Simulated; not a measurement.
# SiNH₂ (quartet): from Hartree-Fock to the top rungs, cc-pVDZ

Aim: climb from Hartree-Fock through coupled cluster and multireference methods for SiNH₂ (quartet) at one geometry and basis, and see what each rung misses.

The runs use an electronic-structure code, Gaussian basis; cc-pVDZ, core rule «outside noble gas», up to 6 orbitals frozen.

To be run: UHF; CCSD(T) on ROHF; CCSD(T) on UHF; BCCD(T) on ROHF; CISD as a restricted active space (open shells left free, so some higher excitations enter); CCSDT(Q) on ROHF; CCSDT(Q) on UHF; CASSCF and MRCISD+Q, 11 electrons in 10 orbitals; CASSCF and NEVPT4(SD), 11 electrons in 10 orbitals; CASSCF and NEVPT2, 11 electrons in 10 orbitals.

20 further runs of the same task are left out: 2 for a known fault of the program, 6 that didn't finish, 12 set aside as unsound or not needed. Runs told in other sessions of the task aren't counted.

**1. The system**

The geometry is a PBE0/def2-TZVP stationary point (not a proven minimum).

4 atoms, charge 0, spin multiplicity 4.

Atoms are counted from 1 here; the program's logs count them from 0.

Bond lengths: Si1–N2 1.726 Å, N2–H3 1.004 Å, N2–H4 1.004 Å. Angles: Si1–N2–H3 121.8°, Si1–N2–H4 121.8°, H3–N2–H4 116.4°.

In the tables R marks a restricted open-shell determinant and U an unrestricted one; 'valence' is the active space of 11 electrons in 10 orbitals; energies count from the table's Hartree-Fock row.

**2. UHF**

Contents of in.yaml:

```yaml
crystal:
  periodic: [false, false, false]
  atoms:
    - {symbol: Si, position_ang: [0.000000, 0.000000, 0.651167]}
    - {symbol: N, position_ang: [0.000000, 0.000000, -1.074836]}
    - {symbol: H, position_ang: [0.000000, -0.852806, -1.603987]}
    - {symbol: H, position_ang: [0.000000, 0.852806, -1.603987]}
basis:
  gaussian: {orbitals: cc-pVDZ}
magnetization: {spin_polarized: true, initial_magnetization: 3}
hamiltonian: {xc: hf}
output: {orbitals: {seedname: orbitals}}
```

Started as:

```
$ dft run in.yaml --threads 1 --pin off --events-out ev --progress --plain --max-ram 2393MiB
```

Standard output:

```text
Functional definition: HF
  name "HF"
  cite "Fock, Z. Phys. 61, 126 (1930) doi:10.1007/BF01340294"
  parent pbe
  exchange = exact_x
  correlation = 0
407 factors; integrals over basis functions are off by at most 1.4e-3 eV
mean field evaluation 1: about -9370.2833 eV, gradient 1.6e1 eV
mean field evaluation 2: about -9370.2857 eV, gradient 1.6e1 eV
mean field evaluation 4: about -9372.1358 eV, gradient 3.1e0 eV
mean field evaluation 8: about -9372.3089 eV, gradient 2.0e-1 eV
mean field evaluation 16: about -9371.1988 eV, gradient 3.8e-1 eV
mean field -9372.30973536 eV, -344.4260299948 hartree, gradient 1.1e-5 eV, S^2 3.753935; 0 other end points of the search recorded, 0 dependent functions left out
reference -9372.30973536 eV, -344.4260299948 hartree; 13, 10 occupied and 29, 32 virtual orbitals, 407 factors
Total energy: -9372.30973536 eV, -344.4260299948 hartree
```

Wall time 0.74 s (1 thread of Arm Neoverse V2, shared host).

From the report: ⟨S²⟩ of the determinant 3.754 (pure quartet: 3.75).

**3. CCSD(T) on ROHF**

Changes to in.yaml since step 2:

```diff
@@ -9,4 +9,3 @@
   gaussian: {orbitals: cc-pVDZ}
-magnetization: {spin_polarized: true, initial_magnetization: 3}
-hamiltonian: {xc: hf}
-output: {orbitals: {seedname: orbitals}}
+magnetization: {spin_polarized: false, initial_magnetization: 3}
+correlation: {method: ccsd_t, electrons: outside_noble_gas}
```

Same command.

Standard output (excerpt; [...] marks lines left out):

```text
Functional definition: HF
  name "HF"
  cite "Fock, Z. Phys. 61, 126 (1930) doi:10.1007/BF01340294"
  parent pbe
[...]
407 factors; integrals over basis functions are off by at most 1.4e-3 eV
[...]
mean field -9372.27128263 eV, -344.4246168829 hartree, gradient 1.1e-6 eV, S^2 3.750000; 4 other end points of the search recorded, 0 dependent functions left out
determinant -9372.27128263 eV, -344.4246168829 hartree, with singles and doubles -9378.60603906 eV, -344.6574148881 hartree
determinant -9370.89872230 eV, -344.3741762211 hartree, with singles and doubles -9377.35986123 eV, -344.6116186973 hartree
6 core orbitals not correlated: weight in the atoms' cores, before any rotation towards them, 1.000 or more for the frozen orbitals, at most 0.000 for the correlated occupied ones
reference -9372.27128263 eV, -344.4246168829 hartree; 7, 4 occupied and 29, 32 virtual orbitals, 407 factors
second order -5.77664120 eV of doubles, -0.02244442 eV of singles
cycle   1  -6.33473401 eV  change    2.2e-5 eV  update   5.0e-4
[...]
cycle   7  -6.33476359 eV  change    2.8e-6 eV  update   1.4e-6
perturbative correction -0.15915946 eV, -0.0058490021 hartree
Total energy: -9378.76520567 eV, -344.6632641531 hartree
```

It took 1.3 s on 1 thread of Arm Neoverse V2, shared host.

From the report: correlation -6.4939 eV; T1 0.021; largest double amplitude 0.05.

**4. CCSD(T) on UHF**

Changes to in.yaml since step 3:

```diff
@@ -9,3 +9,3 @@
   gaussian: {orbitals: cc-pVDZ}
-magnetization: {spin_polarized: false, initial_magnetization: 3}
+magnetization: {spin_polarized: true, initial_magnetization: 3}
 correlation: {method: ccsd_t, electrons: outside_noble_gas}
```

Launched as before.

Standard output (excerpt; [...] marks lines left out):

```text
Functional definition: HF
  name "HF"
  cite "Fock, Z. Phys. 61, 126 (1930) doi:10.1007/BF01340294"
  parent pbe
[...]
407 factors; integrals over basis functions are off by at most 1.4e-3 eV
[...]
mean field -9372.30973536 eV, -344.4260299948 hartree, gradient 2.1e-6 eV, S^2 3.753935; 3 other end points of the search recorded, 0 dependent functions left out
determinant -9372.30973536 eV, -344.4260299948 hartree, with singles and doubles -9378.60704152 eV, -344.6574517275 hartree
determinant -9371.20433072 eV, -344.3854071234 hartree, with singles and doubles -9377.36506743 eV, -344.6118100216 hartree
6 core orbitals not correlated: weight in the atoms' cores, before any rotation towards them, 1.000 or more for the frozen orbitals, at most 0.000 for the correlated occupied ones
reference -9372.30973536 eV, -344.4260299948 hartree; 7, 4 occupied and 29, 32 virtual orbitals, 407 factors
second order -5.76579406 eV of doubles, -0.00000000 eV of singles
cycle   1  -6.29731516 eV  change   -9.0e-6 eV  update   5.2e-4
[...]
cycle   6  -6.29737160 eV  change   -1.3e-5 eV  update   4.2e-6
perturbative correction -0.15824392 eV, -0.0058153567 hartree
Total energy: -9378.76535088 eV, -344.6632694893 hartree
```

Wall time 1.3 s (1 thread of Arm Neoverse V2, shared host).

From the report: ⟨S²⟩ of the determinant 3.754 (pure quartet: 3.75); correlation -6.4556 eV; T1 0.017; largest double amplitude 0.05.

**5. BCCD(T) on ROHF**

Changes to in.yaml since step 4:

```diff
@@ -9,3 +9,3 @@
   gaussian: {orbitals: cc-pVDZ}
-magnetization: {spin_polarized: true, initial_magnetization: 3}
-correlation: {method: ccsd_t, electrons: outside_noble_gas}
+magnetization: {spin_polarized: false, initial_magnetization: 3}
+correlation: {method: bccd_t, electrons: outside_noble_gas}
```

Same command.

Standard output (excerpt; [...] marks lines left out):

```text
Functional definition: HF
  name "HF"
  cite "Fock, Z. Phys. 61, 126 (1930) doi:10.1007/BF01340294"
  parent pbe
[...]
407 factors; integrals over basis functions are off by at most 1.4e-3 eV
[...]
mean field -9372.27128263 eV, -344.4246168829 hartree, gradient 1.1e-6 eV, S^2 3.750000; 4 other end points of the search recorded, 0 dependent functions left out
determinant -9372.27128263 eV, -344.4246168829 hartree, with singles and doubles -9378.60603906 eV, -344.6574148881 hartree
determinant -9370.89872230 eV, -344.3741762211 hartree, with singles and doubles -9377.35986123 eV, -344.6116186973 hartree
6 core orbitals not correlated: weight in the atoms' cores, before any rotation towards them, 1.000 or more for the frozen orbitals, at most 0.000 for the correlated occupied ones
reference -9372.27128263 eV, -344.4246168829 hartree; 7, 4 occupied and 29, 32 virtual orbitals, 407 factors
second order -5.77664120 eV of doubles, -0.02244442 eV of singles
cycle   1  -6.32346071 eV  change    1.1e-2 eV  update   7.7e-3
[...]
cycle   8  -6.32430647 eV  change   -2.5e-6 eV  update   6.1e-6
perturbative correction -0.16849970 eV, -0.0061922496 hartree
Total energy: -9378.76408879 eV, -344.6632231084 hartree
```

It took 1.6 s on 1 thread of Arm Neoverse V2, shared host.

From the report: correlation -6.4928 eV; largest double amplitude 0.05.

**6. CISD as a restricted active space (open shells left free, so some higher excitations enter)**

Changes to in.yaml since step 5:

```diff
@@ -10,2 +10,2 @@
 magnetization: {spin_polarized: false, initial_magnetization: 3}
-correlation: {method: bccd_t, electrons: outside_noble_gas}
+correlation: {active_space: {ras: {orbitals: [4, 3, 29], electrons: 11, max_holes: 2, max_particles: 2}, fixed_orbitals: true}}
```

Launched as before.

Standard output:

```text
Functional definition: HF
  name "HF"
  cite "Fock, Z. Phys. 61, 126 (1930) doi:10.1007/BF01340294"
  parent pbe
  exchange = exact_x
  correlation = 0
407 factors; integrals over basis functions are off by at most 1.4e-3 eV
mean field evaluation 1: about -9370.2846 eV, gradient 2.2e1 eV
mean field evaluation 2: about -9370.2869 eV, gradient 2.2e1 eV
mean field evaluation 4: about -9372.1749 eV, gradient 4.0e0 eV
mean field evaluation 8: about -9372.2713 eV, gradient 1.3e-4 eV
mean field evaluation 16: about -9370.8987 eV, gradient 2.0e-5 eV
mean field evaluation 32: about -9370.8987 eV, gradient 5.9e-5 eV
mean field -9372.27128263 eV, -344.4246168829 hartree, gradient 1.1e-6 eV, S^2 3.750000; 4 other end points of the search recorded, 0 dependent functions left out
reference -9372.27128263 eV, -344.4246168829 hartree; 13, 10 occupied and 29, 32 virtual orbitals, 407 factors
state -9378.23764345 eV, -344.6438765988 hartree
Total energy: -9378.23764345 eV, -344.6438765988 hartree
```

It took 6 s on 1 thread of Arm Neoverse V2, shared host.

From the report: 45,407 determinants.

**7. CCSDT(Q) on ROHF**

Changes to in.yaml since step 6:

```diff
@@ -10,2 +10,2 @@
 magnetization: {spin_polarized: false, initial_magnetization: 3}
-correlation: {active_space: {ras: {orbitals: [4, 3, 29], electrons: 11, max_holes: 2, max_particles: 2}, fixed_orbitals: true}}
+correlation: {method: ccsdt_q, electrons: outside_noble_gas}
```

Same command.

Standard output (excerpt; [...] marks lines left out):

```text
Functional definition: HF
  name "HF"
  cite "Fock, Z. Phys. 61, 126 (1930) doi:10.1007/BF01340294"
  parent pbe
[...]
801 factors; integrals over basis functions are off by at most 2.0e-7 eV
[...]
mean field -9372.27137270 eV, -344.4246201930 hartree, gradient 1.2e-6 eV, S^2 3.750000; 4 other end points of the search recorded, 0 dependent functions left out
determinant -9372.27137270 eV, -344.4246201930 hartree, with singles and doubles -9378.60610039 eV, -344.6574171418 hartree
determinant -9370.89880273 eV, -344.3741791771 hartree, with singles and doubles -9377.35993606 eV, -344.6116214475 hartree
6 core orbitals not correlated: weight in the atoms' cores, before any rotation towards them, 1.000 or more for the frozen orbitals, at most 0.000 for the correlated occupied ones
reference -9372.27137270 eV, -344.4246201930 hartree; 7, 4 occupied and 29, 32 virtual orbitals, 801 factors
second order -5.77663591 eV of doubles, -0.02244465 eV of singles
cycle   1  -6.10520060 eV  change   -3.1e-1 eV  update   6.8e-2
[...]
cycle  18  -6.50953090 eV  change    1.9e-8 eV  update   8.2e-7
perturbative correction -0.01393460 eV, -0.0005120871 hartree
Total energy: -9378.79483819 eV, -344.6643531281 hartree
```

It took 15 s on 1 thread of Arm Neoverse V2, shared host; peak memory 0.31 GiB.

From the report: correlation -6.5235 eV; T1 0.022; largest double amplitude 0.05.

(Part 1 of 2 ends here.)
